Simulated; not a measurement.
### Question
MgS (rock salt, Fm-3m) is relaxed with plane-wave PAW PBEsol. What lattice parameters of the conventional cell result?

### Answer
a = 5.181 Å.

### Question
Is it a metal or does it have a gap at this level?

### Answer
A gap of 2.73 eV, indirect.

Measured, for comparison: a (Å) 5.188 [static lattice; 0 K; as given in Tamar Goldzak, Xiao Wang, Hong-Zhou Ye et al., The Journal of Chemical Physics (2022), arXiv:2208.04865] against 5.181. The calculation is for a static lattice.

The cell was relaxed with PBEsol under the symmetry of its start; phonons on a q-mesh show no instability.

Potentials: the earlier of the program's two PAW sets. The files were generated under PBE; for other functionals the program regenerates the frozen cores, and for LDA and PBEsol the local potential too.
